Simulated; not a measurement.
# AlClO (triplet): PBE, revPBE, r2SCAN, PBE0, B3LYP over vertical spin and charge gaps and displaced geometries, cc-pVDZ, part 2 of 3

Gaussian basis; cc-pVDZ, all electrons in the functionals. Earlier steps stand in the parts before.

## Step 16: r2SCAN, displaced geometry v1

The input, in.yaml:

```yaml
crystal:
  periodic: [false, false, false]
  atoms:
    - {symbol: Al, position_ang: [-0.021134, -0.634286, 0.652105]}
    - {symbol: O, position_ang: [-0.021967, 0.590220, 1.875634]}
    - {symbol: Cl, position_ang: [0.025997, 0.216367, -1.342730]}
basis:
  gaussian: {orbitals: cc-pVDZ}
magnetization: {spin_polarized: true, initial_magnetization: 2}
hamiltonian: {xc: {name: r2SCAN}}
output: {forces: true}
```

On the command line:

```
$ dft run in.yaml --threads 1 --pin off --events-out ev --progress --plain --max-ram 2393MiB
```

The log of the run:

```text
Functional definition: r2SCAN
  name "r2SCAN"
  cite "Furness, Kaplan, Ning, Perdew & Sun, J. Phys. Chem. Lett. 11, 8208 (2020) doi:10.1021/acs.jpclett.0c02405"
  cite "Furness, Kaplan, Ning, Perdew & Sun, J. Phys. Chem. Lett. 11, 9248 (2020) doi:10.1021/acs.jpclett.0c03077"
  parent r2scan
  parameter k0 = 0.174
  parameter k1 = 0.065
  parameter a1 = 4.9479
  exchange = r2scan_x(k0 = k0, k1 = k1, a1 = a1)
  correlation = r2scan_c
503 factors; integrals over basis functions are off by at most 4.1e-4 eV
mean field evaluation 1: about -21147.8640 eV, gradient 5.2e1 eV
mean field evaluation 2: about -20941.1752 eV, gradient 1.3e2 eV
mean field evaluation 4: about -21162.9398 eV, gradient 1.2e1 eV
mean field evaluation 8: about -21163.8043 eV, gradient 8.0e-2 eV
mean field evaluation 16: about -21163.8062 eV, gradient 2.0e-4 eV
mean field -21163.80620322 eV, -777.7555326251 hartree, gradient 1.3e-5 eV, S^2 2.005834; 1 other end points of the search recorded, 0 dependent functions left out
the calculation of the forces begins
reference -21163.80621600 eV, -777.7555330948 hartree; 20, 18 occupied and 30, 32 virtual orbitals, 503 factors
Total energy: -21163.80621600 eV, -777.7555330948 hartree
Atom 0 at    -0.021134    -0.634286     0.652105 Å, force     0.005807    -0.947459    -1.254518 eV/Å
Atom 1 at    -0.021967     0.590220     1.875634 Å, force     0.000953     1.026566     0.927305 eV/Å
Atom 2 at     0.025997     0.216367    -1.342730 Å, force    -0.006759    -0.079107     0.327213 eV/Å
Dipole moment:    -0.008919    -0.428294     0.121255 e Å
```

Run time: 9 s. Hardware: 1 thread of Intel Xeon at 2.50GHz, shared host.

From the report: ⟨S²⟩ of the determinant 2.006 (pure triplet: 2.00).

From charge 0, triplet: +0.013 eV.

## Step 17: r2SCAN, displaced geometry v2

The input, in.yaml:

```yaml
crystal:
  periodic: [false, false, false]
  atoms:
    - {symbol: Al, position_ang: [0.073524, -0.608904, 0.621619]}
    - {symbol: O, position_ang: [-0.091351, 0.640118, 1.867895]}
    - {symbol: Cl, position_ang: [-0.014730, 0.174532, -1.316036]}
basis:
  gaussian: {orbitals: cc-pVDZ}
magnetization: {spin_polarized: true, initial_magnetization: 2}
hamiltonian: {xc: {name: r2SCAN}}
output: {forces: true}
```

The command is unchanged.

The log of the run:

```text
Functional definition: r2SCAN
  name "r2SCAN"
  cite "Furness, Kaplan, Ning, Perdew & Sun, J. Phys. Chem. Lett. 11, 8208 (2020) doi:10.1021/acs.jpclett.0c02405"
  cite "Furness, Kaplan, Ning, Perdew & Sun, J. Phys. Chem. Lett. 11, 9248 (2020) doi:10.1021/acs.jpclett.0c03077"
  parent r2scan
  parameter k0 = 0.174
  parameter k1 = 0.065
  parameter a1 = 4.9479
  exchange = r2scan_x(k0 = k0, k1 = k1, a1 = a1)
  correlation = r2scan_c
503 factors; integrals over basis functions are off by at most 4.2e-4 eV
mean field evaluation 1: about -21147.8128 eV, gradient 5.2e1 eV
mean field evaluation 2: about -20941.8880 eV, gradient 1.3e2 eV
mean field evaluation 4: about -21162.9209 eV, gradient 1.2e1 eV
mean field evaluation 8: about -21163.8259 eV, gradient 6.3e-2 eV
mean field evaluation 16: about -21163.8265 eV, gradient 1.8e-4 eV
mean field evaluation 32: about -21163.8265 eV, gradient 7.4e-6 eV
mean field -21163.82650554 eV, -777.7562787219 hartree, gradient 7.4e-6 eV, S^2 2.005899; 1 other end points of the search recorded, 0 dependent functions left out
the calculation of the forces begins
reference -21163.82651836 eV, -777.7562791929 hartree; 20, 18 occupied and 30, 32 virtual orbitals, 503 factors
Total energy: -21163.82651836 eV, -777.7562791929 hartree
Atom 0 at     0.073524    -0.608904     0.621619 Å, force     0.084333    -0.686621     0.445452 eV/Å
Atom 1 at    -0.091351     0.640118     1.867895 Å, force    -0.045591     0.348450     0.274897 eV/Å
Atom 2 at    -0.014730     0.174532    -1.316036 Å, force    -0.038742     0.338171    -0.720348 eV/Å
Dipole moment:     0.049937    -0.396993     0.046438 e Å
```

Run time: 12 s. Hardware: 1 thread of Intel Xeon at 2.50GHz, shared host.

From the report: ⟨S²⟩ of the determinant 2.006 (pure triplet: 2.00).

From charge 0, triplet: -0.007 eV.

## Step 18: PBE0, charge 0, triplet

The input, in.yaml:

```yaml
crystal:
  periodic: [false, false, false]
  atoms:
    - {symbol: Al, position_ang: [0.000000, -0.618067, 0.625527]}
    - {symbol: O, position_ang: [0.000000, 0.622582, 1.860209]}
    - {symbol: Cl, position_ang: [0.000000, 0.189419, -1.315542]}
basis:
  gaussian: {orbitals: cc-pVDZ}
magnetization: {spin_polarized: true, initial_magnetization: 2}
hamiltonian: {xc: {name: PBE0}}
output: {forces: true, orbitals: {seedname: orbitals}}
```

Launched as before.

The log of the run:

```text
Functional definition: PBE0
  name "PBE0"
  cite "Adamo & Barone, J. Chem. Phys. 110, 6158 (1999) doi:10.1063/1.478522"
  cite "Perdew, Burke & Ernzerhof, Phys. Rev. Lett. 77, 3865 (1996) doi:10.1103/PhysRevLett.77.3865"
  parent pbe
  parameter a = 0.25
  parameter kappa = 0.804
  parameter beta = 0.06672455060314922
  exchange = (1 - a)*pbe_x(kappa = kappa, mu = beta*pi^2/3) + a*exact_x
  correlation = pbe_c(beta = beta)
503 factors; integrals over basis functions are off by at most 4.2e-4 eV
mean field evaluation 1: about -21142.8701 eV, gradient 4.8e1 eV
mean field evaluation 2: about -20965.2895 eV, gradient 1.3e2 eV
mean field evaluation 4: about -21156.3530 eV, gradient 8.4e0 eV
mean field evaluation 8: about -21156.8217 eV, gradient 4.9e-1 eV
mean field evaluation 16: about -21156.8759 eV, gradient 1.2e-2 eV
mean field evaluation 32: about -21156.8043 eV, gradient 2.9e-1 eV
mean field -21156.87585825 eV, -777.5008471450 hartree, gradient 9.4e-6 eV, S^2 2.004222; 1 other end points of the search recorded, 0 dependent functions left out
the calculation of the forces begins
reference -21156.87588290 eV, -777.5008480510 hartree; 20, 18 occupied and 30, 32 virtual orbitals, 503 factors
Total energy: -21156.87588290 eV, -777.5008480510 hartree
Atom 0 at     0.000000    -0.618067     0.625527 Å, force    -0.000000    -0.918448    -0.141838 eV/Å
Atom 1 at     0.000000     0.622582     1.860209 Å, force     0.000000     0.688427     0.667112 eV/Å
Atom 2 at     0.000000     0.189419    -1.315542 Å, force     0.000000     0.230021    -0.525274 eV/Å
Dipole moment:    -0.000000    -0.412920     0.070440 e Å
```

Wall time 7.5 s (1 thread of Intel Xeon at 2.50GHz, shared host).

From the report: ⟨S²⟩ of the determinant 2.004 (pure triplet: 2.00).

## Step 19: PBE0, charge 0, singlet

in.yaml, as its differences from that of step 18:

```diff
@@ -8,3 +8,3 @@
   gaussian: {orbitals: cc-pVDZ}
-magnetization: {spin_polarized: true, initial_magnetization: 2}
+magnetization: {spin_polarized: true, initial_magnetization: 0}
 hamiltonian: {xc: {name: PBE0}}
```

Launched as before.

The log of the run:

```text
Functional definition: PBE0
  name "PBE0"
  cite "Adamo & Barone, J. Chem. Phys. 110, 6158 (1999) doi:10.1063/1.478522"
  cite "Perdew, Burke & Ernzerhof, Phys. Rev. Lett. 77, 3865 (1996) doi:10.1103/PhysRevLett.77.3865"
  parent pbe
  parameter a = 0.25
  parameter kappa = 0.804
  parameter beta = 0.06672455060314922
  exchange = (1 - a)*pbe_x(kappa = kappa, mu = beta*pi^2/3) + a*exact_x
  correlation = pbe_c(beta = beta)
503 factors; integrals over basis functions are off by at most 4.2e-4 eV
mean field evaluation 1: about -21145.3782 eV, gradient 4.8e1 eV
mean field evaluation 2: about -20958.5887 eV, gradient 1.3e2 eV
mean field evaluation 4: about -21155.9662 eV, gradient 1.3e1 eV
mean field evaluation 8: about -21156.8858 eV, gradient 7.3e-2 eV
mean field evaluation 16: about -21156.9457 eV, gradient 1.6e-3 eV
mean field evaluation 32: about -21157.1370 eV, gradient 1.7e0 eV
mean field evaluation 64: about -21157.0853 eV, gradient 1.8e0 eV
mean field -21157.21571968 eV, -777.5133368223 hartree, gradient 4.5e-6 eV, S^2 0.653934; 7 other end points of the search recorded, 0 dependent functions left out
the calculation of the forces begins
reference -21157.21574508 eV, -777.5133377558 hartree; 19, 19 occupied and 31, 31 virtual orbitals, 503 factors
Total energy: -21157.21574508 eV, -777.5133377558 hartree
Atom 0 at     0.000000    -0.618067     0.625527 Å, force     0.000000     1.464910     0.895432 eV/Å
Atom 1 at     0.000000     0.622582     1.860209 Å, force     0.000000    -1.169063    -0.337316 eV/Å
Atom 2 at     0.000000     0.189419    -1.315542 Å, force    -0.000000    -0.295848    -0.558116 eV/Å
Dipole moment:    -0.000000    -0.638460    -0.170456 e Å
```

Wall time 16 s (1 thread of Intel Xeon at 2.50GHz, shared host).

From the report: ⟨S²⟩ of the determinant 0.654 (pure singlet: 0.00). The determinant is far from a pure spin state, so its energy mixes those of several spin states (harmless only where they are near-degenerate, as at dissociation).

From charge 0, triplet: -0.340 eV.

## Step 20: PBE0, charge 0, quintet

in.yaml, as its differences from that of step 19:

```diff
@@ -8,4 +8,4 @@
   gaussian: {orbitals: cc-pVDZ}
-magnetization: {spin_polarized: true, initial_magnetization: 0}
+magnetization: {spin_polarized: true, initial_magnetization: 4}
 hamiltonian: {xc: {name: PBE0}}
-output: {forces: true, orbitals: {seedname: orbitals}}
+output: {orbitals: {seedname: orbitals}}
```

Same command.

The log of the run, cut to the lines that bear on the results:

```text
Functional definition: PBE0
  name "PBE0"
  cite "Adamo & Barone, J. Chem. Phys. 110, 6158 (1999) doi:10.1063/1.478522"
  cite "Perdew, Burke & Ernzerhof, Phys. Rev. Lett. 77, 3865 (1996) doi:10.1103/PhysRevLett.77.3865"
  parent pbe
[...]
503 factors; integrals over basis functions are off by at most 4.2e-4 eV
[...]
mean field -21151.17539199 eV, -777.2913588741 hartree, gradient 2.2e-6 eV, S^2 6.010439; 4 other end points of the search recorded, 0 dependent functions left out
reference -21151.17541991 eV, -777.2913599001 hartree; 21, 17 occupied and 29, 33 virtual orbitals, 503 factors
Total energy: -21151.17541991 eV, -777.2913599001 hartree
```

Run time: 6.5 s. Hardware: 1 thread of Intel Xeon at 2.50GHz, shared host.

From the report: ⟨S²⟩ of the determinant 6.010 (pure quintet: 6.00).

From charge 0, triplet: +5.700 eV.

## Step 21: PBE0, charge 1, doublet

in.yaml, as its differences from that of step 20:

```diff
@@ -8,3 +8,4 @@
   gaussian: {orbitals: cc-pVDZ}
-magnetization: {spin_polarized: true, initial_magnetization: 4}
+total_charge: 1
+magnetization: {spin_polarized: true, initial_magnetization: 1}
 hamiltonian: {xc: {name: PBE0}}
```

The command is unchanged.

The log of the run, cut to the lines that bear on the results:

```text
Functional definition: PBE0
  name "PBE0"
  cite "Adamo & Barone, J. Chem. Phys. 110, 6158 (1999) doi:10.1063/1.478522"
  cite "Perdew, Burke & Ernzerhof, Phys. Rev. Lett. 77, 3865 (1996) doi:10.1103/PhysRevLett.77.3865"
  parent pbe
[...]
503 factors; integrals over basis functions are off by at most 4.2e-4 eV
[...]
mean field -21147.67247178 eV, -777.1626289307 hartree, gradient 8.8e-6 eV, S^2 0.760680; 1 other end points of the search recorded, 0 dependent functions left out
reference -21147.67249694 eV, -777.1626298551 hartree; 19, 18 occupied and 31, 32 virtual orbitals, 503 factors
Total energy: -21147.67249694 eV, -777.1626298551 hartree
```

Run time: 6.5 s. Hardware: 1 thread of Intel Xeon at 2.50GHz, shared host.

From the report: ⟨S²⟩ of the determinant 0.761 (pure doublet: 0.75).

From charge 0, triplet: +9.203 eV.

Orbitals, density, ELF and potential are computed afterwards from the orbital file.

Frontier orbitals at PBE0/cc-pVDZ (alpha spin), with the share of their density that lies nearest to each atom:

```csv
orbital,energy (eV),lies on
HOMO,-15.70,Cl3 86 %; O2 10 %
LUMO,-11.26,Al1 74 %; Cl3 15 %; O2 11 %
```

ELF in a plane through or near 3 of the atoms.

Values, 10 rows by 14 columns:
```
0.00 0.00 0.00 0.00 0.00 0.00 0.00 0.00 0.00 0.00 0.00 0.00 0.00 0.00
0.00 0.00 0.00 0.00 0.00 0.03 0.07 0.05 0.03 0.00 0.00 0.00 0.00 0.00
0.00 0.00 0.00 0.04 0.13 0.36 0.47 0.21 0.27 0.10 0.01 0.00 0.00 0.00
0.00 0.00 0.20 0.41 0.49 0.71 0.07 0.39 0.09 0.49 0.07 0.00 0.00 0.00
0.00 0.07 0.61 0.86 0.80 0.80 0.19 0.72 0.26 0.67 0.26 0.05 0.00 0.00
0.00 0.08 0.70 0.78 0.85 0.34 0.60 0.10 0.65 0.57 0.74 0.33 0.01 0.00
0.00 0.03 0.50 0.82 0.48 0.79 0.59 0.10 0.42 0.75 0.87 0.42 0.01 0.00
0.00 0.00 0.11 0.47 0.72 0.71 0.28 0.01 0.09 0.44 0.42 0.12 0.00 0.00
0.00 0.00 0.00 0.05 0.14 0.14 0.03 0.00 0.00 0.02 0.01 0.00 0.00 0.00
0.00 0.00 0.00 0.00 0.00 0.00 0.00 0.00 0.00 0.00 0.00 0.00 0.00 0.00
```
The map spans 8.6 Å across and 6.6 Å up, centred on the molecule. Atoms in the plane (x, y in Å): Al1 (0.2, 0.7), O2 (1.5, -0.4), Cl3 (-1.7, -0.3).

log10 of the density (e/Å³) in the same plane.

Ten even steps from '0' (-4.0) to '9' (1.8):
```
0000000000000000000000000000
0000000000111111100000000000
0000000111222222211100000000
0000011222333333322110000000
0000122233344444333211000000
0001233344455555444322100000
0012334445555677554432210000
0123445566666899755543320000
0123456666666898766554321000
0233566777766777677665431000
0234567799766555679876532000
0233567799765555679876542000
0123556777765555677776432000
0123455666654444566655431000
0012344555544333455544320000
0001233344433222233332110000
0000122333322111122211000000
0000011222211100000000000000
0000000000000000000000000000
0000000000000000000000000000
```
The map spans 8.6 Å across and 6.6 Å up, centred on the molecule. Atoms in the plane (x, y in Å): Al1 (0.2, 0.7), O2 (1.5, -0.4), Cl3 (-1.7, -0.3).

On the surface of density 0.002 e/bohr³ the electrostatic potential runs from 3.32 V near O2 to 13.85 V near Al1.

The spin density lies nearest to O2 90 %.

## Step 22: PBE0, charge 1, quartet

in.yaml, as its differences from that of step 21:

```diff
@@ -9,3 +9,3 @@
 total_charge: 1
-magnetization: {spin_polarized: true, initial_magnetization: 1}
+magnetization: {spin_polarized: true, initial_magnetization: 3}
 hamiltonian: {xc: {name: PBE0}}
```

The command is unchanged.

The log of the run, cut to the lines that bear on the results:

```text
Functional definition: PBE0
  name "PBE0"
  cite "Adamo & Barone, J. Chem. Phys. 110, 6158 (1999) doi:10.1063/1.478522"
  cite "Perdew, Burke & Ernzerhof, Phys. Rev. Lett. 77, 3865 (1996) doi:10.1103/PhysRevLett.77.3865"
  parent pbe
[...]
503 factors; integrals over basis functions are off by at most 4.2e-4 eV
[...]
mean field -21145.43201254 eV, -777.0802935722 hartree, gradient 8.1e-6 eV, S^2 3.763261; 4 other end points of the search recorded, 0 dependent functions left out
reference -21145.43203737 eV, -777.0802944845 hartree; 20, 17 occupied and 30, 33 virtual orbitals, 503 factors
Total energy: -21145.43203737 eV, -777.0802944845 hartree
```

Run time: 8 s. Hardware: 1 thread of Intel Xeon at 2.50GHz, shared host.

From the report: ⟨S²⟩ of the determinant 3.763 (pure quartet: 3.75).

From charge 0, triplet: +11.444 eV.

## Step 23: PBE0, displaced geometry v1

The input, in.yaml:

```yaml
crystal:
  periodic: [false, false, false]
  atoms:
    - {symbol: Al, position_ang: [-0.021134, -0.634286, 0.652105]}
    - {symbol: O, position_ang: [-0.021967, 0.590220, 1.875634]}
    - {symbol: Cl, position_ang: [0.025997, 0.216367, -1.342730]}
basis:
  gaussian: {orbitals: cc-pVDZ}
magnetization: {spin_polarized: true, initial_magnetization: 2}
hamiltonian: {xc: {name: PBE0}}
output: {forces: true, orbitals: {seedname: orbitals}}
```

Same command.

The log of the run:

```text
Functional definition: PBE0
  name "PBE0"
  cite "Adamo & Barone, J. Chem. Phys. 110, 6158 (1999) doi:10.1063/1.478522"
  cite "Perdew, Burke & Ernzerhof, Phys. Rev. Lett. 77, 3865 (1996) doi:10.1103/PhysRevLett.77.3865"
  parent pbe
  parameter a = 0.25
  parameter kappa = 0.804
  parameter beta = 0.06672455060314922
  exchange = (1 - a)*pbe_x(kappa = kappa, mu = beta*pi^2/3) + a*exact_x
  correlation = pbe_c(beta = beta)
503 factors; integrals over basis functions are off by at most 4.1e-4 eV
mean field evaluation 1: about -21142.4901 eV, gradient 4.9e1 eV
mean field evaluation 2: about -20960.9061 eV, gradient 1.3e2 eV
mean field evaluation 4: about -21156.1756 eV, gradient 9.7e0 eV
mean field evaluation 8: about -21156.8039 eV, gradient 6.9e-1 eV
mean field evaluation 16: about -21156.8575 eV, gradient 1.7e-2 eV
mean field evaluation 32: about -21156.7854 eV, gradient 2.9e-1 eV
mean field -21156.85754394 eV, -777.5001741065 hartree, gradient 7.7e-6 eV, S^2 2.004285; 3 other end points of the search recorded, 0 dependent functions left out
the calculation of the forces begins
reference -21156.85756871 eV, -777.5001750169 hartree; 20, 18 occupied and 30, 32 virtual orbitals, 503 factors
Total energy: -21156.85756871 eV, -777.5001750169 hartree
Atom 0 at    -0.021134    -0.634286     0.652105 Å, force     0.008638    -0.886093    -1.364502 eV/Å
Atom 1 at    -0.021967     0.590220     1.875634 Å, force    -0.000229     1.025684     0.996905 eV/Å
Atom 2 at     0.025997     0.216367    -1.342730 Å, force    -0.008409    -0.139590     0.367598 eV/Å
Dipole moment:    -0.009394    -0.439339     0.138965 e Å
```

Wall time 7 s (1 thread of Intel Xeon at 2.50GHz, shared host).

From the report: ⟨S²⟩ of the determinant 2.004 (pure triplet: 2.00).

From charge 0, triplet: +0.018 eV.

## Step 24: PBE0, displaced geometry v2

The input, in.yaml:

```yaml
crystal:
  periodic: [false, false, false]
  atoms:
    - {symbol: Al, position_ang: [0.073524, -0.608904, 0.621619]}
    - {symbol: O, position_ang: [-0.091351, 0.640118, 1.867895]}
    - {symbol: Cl, position_ang: [-0.014730, 0.174532, -1.316036]}
basis:
  gaussian: {orbitals: cc-pVDZ}
magnetization: {spin_polarized: true, initial_magnetization: 2}
hamiltonian: {xc: {name: PBE0}}
output: {forces: true, orbitals: {seedname: orbitals}}
```

Launched as before.

The log of the run:

```text
Functional definition: PBE0
  name "PBE0"
  cite "Adamo & Barone, J. Chem. Phys. 110, 6158 (1999) doi:10.1063/1.478522"
  cite "Perdew, Burke & Ernzerhof, Phys. Rev. Lett. 77, 3865 (1996) doi:10.1103/PhysRevLett.77.3865"
  parent pbe
  parameter a = 0.25
  parameter kappa = 0.804
  parameter beta = 0.06672455060314922
  exchange = (1 - a)*pbe_x(kappa = kappa, mu = beta*pi^2/3) + a*exact_x
  correlation = pbe_c(beta = beta)
503 factors; integrals over basis functions are off by at most 4.2e-4 eV
mean field evaluation 1: about -21143.0277 eV, gradient 4.8e1 eV
mean field evaluation 2: about -20966.4593 eV, gradient 1.3e2 eV
mean field evaluation 4: about -21156.3978 eV, gradient 8.1e0 eV
mean field evaluation 8: about -21156.8300 eV, gradient 4.5e-1 eV
mean field evaluation 16: about -21156.8842 eV, gradient 1.1e-2 eV
mean field evaluation 32: about -21156.8146 eV, gradient 2.7e-1 eV
mean field -21156.88421616 eV, -777.5011542927 hartree, gradient 9.2e-6 eV, S^2 2.004377; 3 other end points of the search recorded, 0 dependent functions left out
the calculation of the forces begins
reference -21156.88424068 eV, -777.5011551938 hartree; 20, 18 occupied and 30, 32 virtual orbitals, 503 factors
Total energy: -21156.88424068 eV, -777.5011551938 hartree
Atom 0 at     0.073524    -0.608904     0.621619 Å, force     0.075686    -0.615068     0.373548 eV/Å
Atom 1 at    -0.091351     0.640118     1.867895 Å, force    -0.043232     0.328128     0.312718 eV/Å
Atom 2 at    -0.014730     0.174532    -1.316036 Å, force    -0.032454     0.286940    -0.686266 eV/Å
Dipole moment:     0.051369    -0.408674     0.054565 e Å
```

Wall time 9 s (1 thread of Intel Xeon at 2.50GHz, shared host).

From the report: ⟨S²⟩ of the determinant 2.004 (pure triplet: 2.00).

From charge 0, triplet: -0.008 eV.

## Step 25: B3LYP, charge 0, triplet

The input, in.yaml:

```yaml
crystal:
  periodic: [false, false, false]
  atoms:
    - {symbol: Al, position_ang: [0.000000, -0.618067, 0.625527]}
    - {symbol: O, position_ang: [0.000000, 0.622582, 1.860209]}
    - {symbol: Cl, position_ang: [0.000000, 0.189419, -1.315542]}
basis:
  gaussian: {orbitals: cc-pVDZ}
magnetization: {spin_polarized: true, initial_magnetization: 2}
hamiltonian: {xc: {name: B3LYP}}
```

Same command.

The log of the run, cut to the lines that bear on the results:

```text
Functional definition: B3LYP
  name "B3LYP"
  cite "Stephens, Devlin, Chabalowski & Frisch, J. Phys. Chem. 98, 11623 (1994) doi:10.1021/j100096a001"
  cite "Becke, Phys. Rev. A 38, 3098 (1988) doi:10.1103/PhysRevA.38.3098"
  cite "Lee, Yang & Parr, Phys. Rev. B 37, 785 (1988) doi:10.1103/PhysRevB.37.785"
  cite "Vosko, Wilk & Nusair, Can. J. Phys. 58, 1200 (1980) doi:10.1139/p80-159"
[...]
503 factors; integrals over basis functions are off by at most 4.2e-4 eV
[...]
mean field -21167.10932659 eV, -777.8769201703 hartree, gradient 6.6e-6 eV, S^2 2.004250; 3 other end points of the search recorded, 0 dependent functions left out
reference -21167.10952392 eV, -777.8769274220 hartree; 20, 18 occupied and 30, 32 virtual orbitals, 503 factors
Total energy: -21167.10952392 eV, -777.8769274220 hartree
```

Run time: 6.5 s. Hardware: 1 thread of Intel Xeon at 2.50GHz, shared host.

From the report: ⟨S²⟩ of the determinant 2.004 (pure triplet: 2.00).

## Step 26: B3LYP, charge 0, singlet

in.yaml, as its differences from that of step 25:

```diff
@@ -8,3 +8,3 @@
   gaussian: {orbitals: cc-pVDZ}
-magnetization: {spin_polarized: true, initial_magnetization: 2}
+magnetization: {spin_polarized: true, initial_magnetization: 0}
 hamiltonian: {xc: {name: B3LYP}}
```

Same command.

The log of the run, cut to the lines that bear on the results:

```text
Functional definition: B3LYP
  name "B3LYP"
  cite "Stephens, Devlin, Chabalowski & Frisch, J. Phys. Chem. 98, 11623 (1994) doi:10.1021/j100096a001"
  cite "Becke, Phys. Rev. A 38, 3098 (1988) doi:10.1103/PhysRevA.38.3098"
  cite "Lee, Yang & Parr, Phys. Rev. B 37, 785 (1988) doi:10.1103/PhysRevB.37.785"
  cite "Vosko, Wilk & Nusair, Can. J. Phys. 58, 1200 (1980) doi:10.1139/p80-159"
[...]
503 factors; integrals over basis functions are off by at most 4.2e-4 eV
[...]
mean field -21167.53873690 eV, -777.8927007081 hartree, gradient 2.6e-5 eV, S^2 0.546987; 7 other end points of the search recorded, 0 dependent functions left out
reference -21167.53893780 eV, -777.8927080909 hartree; 19, 19 occupied and 31, 31 virtual orbitals, 503 factors
Total energy: -21167.53893780 eV, -777.8927080909 hartree
```

Run time: 13 s. Hardware: 1 thread of Intel Xeon at 2.50GHz, shared host.

From the report: ⟨S²⟩ of the determinant 0.547 (pure singlet: 0.00). The determinant is far from a pure spin state, so its energy mixes those of several spin states (harmless only where they are near-degenerate, as at dissociation).

From charge 0, triplet: -0.429 eV.

(Part 2 of 3 ends here.)
